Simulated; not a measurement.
# CH₉AlSi (built from SMILES [CH3][AlH2].[SiH4]): search for a transition state, part 2 of 3

Gaussian basis; PBE0-D4. Earlier steps stand in the parts before.

## Step 7: Relaxing after a step of 0.30 Å one way along the mode

downa/in.yaml

```yaml
crystal:
  periodic: [false, false, false]
  atoms:
    - {symbol: Al, position_ang: [-0.964448, -0.303039, -0.755172]}
    - {symbol: C, position_ang: [1.033858, 0.627217, -1.128165]}
    - {symbol: H, position_ang: [-0.869942, -1.740929, -1.386145]}
    - {symbol: H, position_ang: [-1.998204, 0.871125, -0.961743]}
    - {symbol: H, position_ang: [0.534972, 0.245164, -0.151599]}
    - {symbol: Si, position_ang: [-0.413463, -0.457980, 1.725713]}
    - {symbol: H, position_ang: [0.765498, 0.688777, -2.199815]}
    - {symbol: H, position_ang: [1.926770, 0.030627, -1.094959]}
    - {symbol: H, position_ang: [1.230702, 1.659008, -0.838174]}
    - {symbol: H, position_ang: [0.698494, -1.369079, 2.153865]}
    - {symbol: H, position_ang: [-1.701882, -1.073087, 2.139388]}
    - {symbol: H, position_ang: [-0.242254, 0.822098, 2.496806]}
basis:
  gaussian: {orbitals: def2-TZVP}
hamiltonian: {xc: pbe0, dispersion: d4}
relax: {f_tol: 0.005, max_steps: 200}
```

Launch:

```bash
dft run in.yaml --threads 4 --pin off --events-out ev --progress --plain --max-ram 9574MiB
```

The log of the run:

```text
Functional definition: PBE0
  name "PBE0"
  cite "Adamo & Barone, J. Chem. Phys. 110, 6158 (1999) doi:10.1063/1.478522"
  cite "Perdew, Burke & Ernzerhof, Phys. Rev. Lett. 77, 3865 (1996) doi:10.1103/PhysRevLett.77.3865"
  parent pbe
  parameter a = 0.25
  parameter kappa = 0.804
  parameter beta = 0.06672455060314922
  exchange = (1 - a)*pbe_x(kappa = kappa, mu = beta*pi^2/3) + a*exact_x
  correlation = pbe_c(beta = beta)
1123 factors; their error is unknown
mean field evaluation 1: about -15644.9013 eV, gradient 4.4e1 eV
mean field evaluation 2: about -15644.1561 eV, gradient 4.5e1 eV
mean field evaluation 4: about -15649.3683 eV, gradient 1.4e0 eV
mean field evaluation 8: about -15649.4131 eV, gradient 2.4e-1 eV
mean field evaluation 16: about -15649.4132 eV, gradient 1.2e-5 eV
mean field -15649.41318137 eV, -575.1053268622 hartree, gradient 1.2e-5 eV, S^2 0.000000; 0 other end points of the search recorded, 0 dependent functions left out
the calculation of the forces begins
reference -15649.41321947 eV, -575.1053282622 hartree; 21, 21 occupied and 138, 138 virtual orbitals, 1123 factors
relax step   1: F+E_penalty+E_count = -15649.59761430 eV  Δ(F+E_penalty+E_count) = +0.000e0 eV  max|allowed force component| = 9.843e-1 eV/Å  Δτ_max = 0.0000 Å  (25 SCF iters, accepted)
these checks for a lower state are left out or cut short: starts, cluster_reference, orbital_swaps, neighbouring_geometries, increment
1123 factors; their error is unknown
mean field -15649.85470950 eV, -575.1215527215 hartree, gradient 7.8e-6 eV, S^2 0.000000; 0 other end points of the search recorded, 0 dependent functions left out
the calculation of the forces begins
reference -15649.85474777 eV, -575.1215541279 hartree; 21, 21 occupied and 138, 138 virtual orbitals, 1123 factors
relax step   2: F+E_penalty+E_count = -15650.03552685 eV  Δ(F+E_penalty+E_count) = -4.379e-1 eV  max|allowed force component| = 9.452e-1 eV/Å  Δτ_max = 0.1950 Å  (27 SCF iters, accepted)
these checks for a lower state are left out or cut short: starts, cluster_reference, orbital_swaps, neighbouring_geometries, increment
1123 factors; their error is unknown
mean field -15650.23496814 eV, -575.1355269690 hartree, gradient 1.3e-5 eV, S^2 0.000000; 0 other end points of the search recorded, 0 dependent functions left out
the calculation of the forces begins
reference -15650.23500645 eV, -575.1355283769 hartree; 21, 21 occupied and 138, 138 virtual orbitals, 1123 factors
relax step   3: F+E_penalty+E_count = -15650.41146405 eV  Δ(F+E_penalty+E_count) = -3.759e-1 eV  max|allowed force component| = 9.578e-1 eV/Å  Δτ_max = 0.1918 Å  (27 SCF iters, accepted)
these checks for a lower state are left out or cut short: starts, cluster_reference, orbital_swaps, neighbouring_geometries, increment
1123 factors; their error is unknown
mean field evaluation 32: about -15650.1928 eV, gradient 9.9e-2 eV
mean field -15650.23162984 eV, -575.1354042887 hartree, gradient 1.1e-5 eV, S^2 0.000000; 0 other end points of the search recorded, 0 dependent functions left out
the calculation of the forces begins
reference -15650.23166871 eV, -575.1354057172 hartree; 21, 21 occupied and 138, 138 virtual orbitals, 1123 factors
relax step   4: F+E_penalty+E_count = -15650.40648209 eV  Δ(F+E_penalty+E_count) = +4.982e-3 eV  max|allowed force component| = 1.098e0 eV/Å  Δτ_max = 0.1268 Å  (28 SCF iters, rejected (line search))
these checks for a lower state are left out or cut short: starts, cluster_reference, orbital_swaps, neighbouring_geometries, increment
1123 factors; their error is unknown
mean field -15650.33251163 eV, -575.1391116260 hartree, gradient 2.7e-5 eV, S^2 0.000000; 0 other end points of the search recorded, 0 dependent functions left out
the calculation of the forces begins
reference -15650.33255021 eV, -575.1391130436 hartree; 21, 21 occupied and 138, 138 virtual orbitals, 1123 factors
relax step   5: F+E_penalty+E_count = -15650.50695638 eV  Δ(F+E_penalty+E_count) = -9.549e-2 eV  max|allowed force component| = 1.485e-1 eV/Å  Δτ_max = 0.0619 Å  (27 SCF iters, accepted)
these checks for a lower state are left out or cut short: starts, cluster_reference, orbital_swaps, neighbouring_geometries, increment
1123 factors; their error is unknown
mean field -15650.37286146 eV, -575.1405944549 hartree, gradient 2.5e-5 eV, S^2 0.000000; 0 other end points of the search recorded, 0 dependent functions left out
the calculation of the forces begins
reference -15650.37290055 eV, -575.1405958914 hartree; 21, 21 occupied and 138, 138 virtual orbitals, 1123 factors
relax step   6: F+E_penalty+E_count = -15650.54412313 eV  Δ(F+E_penalty+E_count) = -3.717e-2 eV  max|allowed force component| = 1.745e-1 eV/Å  Δτ_max = 0.1000 Å  (26 SCF iters, accepted)
these checks for a lower state are left out or cut short: starts, cluster_reference, orbital_swaps, neighbouring_geometries, increment
1123 factors; their error is unknown
mean field -15650.38780062 eV, -575.1411434588 hartree, gradient 2.6e-5 eV, S^2 0.000000; 0 other end points of the search recorded, 0 dependent functions left out
the calculation of the forces begins
reference -15650.38783984 eV, -575.1411449002 hartree; 21, 21 occupied and 138, 138 virtual orbitals, 1123 factors
relax step   7: F+E_penalty+E_count = -15650.55748895 eV  Δ(F+E_penalty+E_count) = -1.337e-2 eV  max|allowed force component| = 1.493e-1 eV/Å  Δτ_max = 0.1040 Å  (26 SCF iters, accepted)
these checks for a lower state are left out or cut short: starts, cluster_reference, orbital_swaps, neighbouring_geometries, increment
1123 factors; their error is unknown
mean field evaluation 64: about -15650.3916 eV, gradient 2.4e-5 eV
mean field -15650.39161144 eV, -575.1412835040 hartree, gradient 2.4e-5 eV, S^2 0.000000; 0 other end points of the search recorded, 0 dependent functions left out
the calculation of the forces begins
reference -15650.39165065 eV, -575.1412849450 hartree; 21, 21 occupied and 138, 138 virtual orbitals, 1123 factors
relax step   8: F+E_penalty+E_count = -15650.56045295 eV  Δ(F+E_penalty+E_count) = -2.964e-3 eV  max|allowed force component| = 8.434e-2 eV/Å  Δτ_max = 0.0470 Å  (26 SCF iters, accepted)
these checks for a lower state are left out or cut short: starts, cluster_reference, orbital_swaps, neighbouring_geometries, increment
1123 factors; their error is unknown
mean field -15650.38479394 eV, -575.1410329655 hartree, gradient 5.9e-6 eV, S^2 0.000000; 0 other end points of the search recorded, 0 dependent functions left out
the calculation of the forces begins
reference -15650.38483307 eV, -575.1410344035 hartree; 21, 21 occupied and 138, 138 virtual orbitals, 1123 factors
relax step   9: F+E_penalty+E_count = -15650.55319372 eV  Δ(F+E_penalty+E_count) = +7.259e-3 eV  max|allowed force component| = 1.300e-1 eV/Å  Δτ_max = 0.0899 Å  (28 SCF iters, rejected (line search))
these checks for a lower state are left out or cut short: starts, cluster_reference, orbital_swaps, neighbouring_geometries, increment
1123 factors; their error is unknown
mean field -15650.39348378 eV, -575.1413523112 hartree, gradient 2.4e-5 eV, S^2 0.000000; 0 other end points of the search recorded, 0 dependent functions left out
the calculation of the forces begins
reference -15650.39352292 eV, -575.1413537494 hartree; 21, 21 occupied and 138, 138 virtual orbitals, 1123 factors
relax step  10: F+E_penalty+E_count = -15650.56181332 eV  Δ(F+E_penalty+E_count) = -1.360e-3 eV  max|allowed force component| = 2.133e-2 eV/Å  Δτ_max = 0.0450 Å  (26 SCF iters, accepted)
these checks for a lower state are left out or cut short: starts, cluster_reference, orbital_swaps, neighbouring_geometries, increment
1123 factors; their error is unknown
mean field -15650.39427432 eV, -575.1413813631 hartree, gradient 2.4e-5 eV, S^2 0.000000; 0 other end points of the search recorded, 0 dependent functions left out
the calculation of the forces begins
reference -15650.39431342 eV, -575.1413827998 hartree; 21, 21 occupied and 138, 138 virtual orbitals, 1123 factors
relax step  11: F+E_penalty+E_count = -15650.56218364 eV  Δ(F+E_penalty+E_count) = -3.703e-4 eV  max|allowed force component| = 3.343e-2 eV/Å  Δτ_max = 0.0237 Å  (28 SCF iters, accepted)
these checks for a lower state are left out or cut short: starts, cluster_reference, orbital_swaps, neighbouring_geometries, increment
1123 factors; their error is unknown
mean field -15650.39449508 eV, -575.1413894756 hartree, gradient 2.1e-5 eV, S^2 0.000000; 0 other end points of the search recorded, 0 dependent functions left out
the calculation of the forces begins
reference -15650.39453415 eV, -575.1413909115 hartree; 21, 21 occupied and 138, 138 virtual orbitals, 1123 factors
relax step  12: F+E_penalty+E_count = -15650.56223757 eV  Δ(F+E_penalty+E_count) = -5.392e-5 eV  max|allowed force component| = 2.270e-2 eV/Å  Δτ_max = 0.0116 Å  (22 SCF iters, accepted)
these checks for a lower state are left out or cut short: starts, cluster_reference, orbital_swaps, neighbouring_geometries, increment
1123 factors; their error is unknown
mean field evaluation 96: about -15650.3945 eV, gradient 6.0e-4 eV
mean field -15650.39451015 eV, -575.1413900294 hartree, gradient 8.3e-6 eV, S^2 0.000000; 0 other end points of the search recorded, 0 dependent functions left out
the calculation of the forces begins
reference -15650.39454921 eV, -575.1413914652 hartree; 21, 21 occupied and 138, 138 virtual orbitals, 1123 factors
relax step  13: F+E_penalty+E_count = -15650.56225025 eV  Δ(F+E_penalty+E_count) = -1.268e-5 eV  max|allowed force component| = 5.945e-3 eV/Å  Δτ_max = 0.0059 Å  (22 SCF iters, accepted)
these checks for a lower state are left out or cut short: starts, cluster_reference, orbital_swaps, neighbouring_geometries, increment
1123 factors; their error is unknown
mean field -15650.39452152 eV, -575.1413904473 hartree, gradient 1.1e-5 eV, S^2 0.000000; 0 other end points of the search recorded, 0 dependent functions left out
the calculation of the forces begins
reference -15650.39456059 eV, -575.1413918831 hartree; 21, 21 occupied and 138, 138 virtual orbitals, 1123 factors
relax step  14: F+E_penalty+E_count = -15650.56226602 eV  Δ(F+E_penalty+E_count) = -1.578e-5 eV  max|allowed force component| = 1.376e-3 eV/Å  Δτ_max = 0.0038 Å  (22 SCF iters, accepted)
1123 factors; their error is unknown
mean field -15650.39452152 eV, -575.1413904473 hartree, gradient 2.0e-5 eV, S^2 0.000000; 1 other end points of the search recorded, 0 dependent functions left out
the calculation of the forces begins
reference -15650.39456059 eV, -575.1413918831 hartree; 21, 21 occupied and 138, 138 virtual orbitals, 1123 factors
Total energy: -15650.56230510 eV, -575.1475563801 hartree
Atom 0 at    -1.130139    -0.407765    -0.488173 Å, force     0.000042    -0.001072    -0.001287 eV/Å
Atom 1 at     1.300004     0.767985    -1.278382 Å, force    -0.000767     0.001376     0.000259 eV/Å
Atom 2 at    -0.856463    -1.642792    -1.450045 Å, force    -0.000299     0.000806     0.000763 eV/Å
Atom 3 at    -1.918426     0.853697    -1.046865 Å, force    -0.000146     0.000194     0.000342 eV/Å
Atom 4 at     0.996263     0.484216    -0.260140 Å, force     0.000183    -0.000106     0.000170 eV/Å
Atom 5 at    -0.719334    -0.623212     1.926458 Å, force     0.000009     0.000238     0.000380 eV/Å
Atom 6 at     0.551275     0.529941    -2.037858 Å, force     0.000536    -0.000645    -0.000246 eV/Å
Atom 7 at     2.213627     0.223156    -1.508519 Å, force     0.000190    -0.000242     0.000227 eV/Å
Atom 8 at     1.470678     1.842760    -1.281150 Å, force     0.000021    -0.000415    -0.000137 eV/Å
Atom 9 at     0.458174    -1.488821     2.229122 Å, force     0.000144    -0.000014    -0.000275 eV/Å
Atom 10 at    -1.895265    -1.234060     2.614554 Å, force    -0.000057     0.000030    -0.000105 eV/Å
Atom 11 at    -0.470293     0.694796     2.580998 Å, force     0.000145    -0.000150    -0.000090 eV/Å
Dipole moment:     0.263747     0.144069    -0.190182 e Å
```

It took 64 s on 4 threads of Intel Xeon at 2.50GHz, shared host.

Along the way: (the energy doesn't fall at every step)

```csv
step,energy from step 1 (eV),largest force component (eV/Å)
1,0.0000,0.9843
2,-0.4379,0.9452
3,-0.8139,0.9578
4,-0.8089,1.0985
5,-0.9093,0.1485
6,-0.9465,0.1745
7,-0.9599,0.1493
8,-0.9628,0.0843
9,-0.9556,0.1300
10,-0.9642,0.0213
11,-0.9646,0.0334
12,-0.9646,0.0227
13,-0.9646,0.0059
14,-0.9647,0.0014
```

Distances of close pairs at the start and the end, largest changes first:

```csv
bond,before (Å),after (Å),change (Å)
Al1–H5,1.707,2.317,+0.610
Al1–C2,2.236,2.813,+0.577
Al1–Si6,2.546,2.459,-0.087
C2–H5,1.161,1.100,-0.061
Al1–H3,1.573,1.589,+0.016
C2–H8,1.074,1.088,+0.014
C2–H7,1.106,1.093,-0.014
Si6–H12,1.504,1.493,-0.012
```

(Part 2 of 3 ends here.)
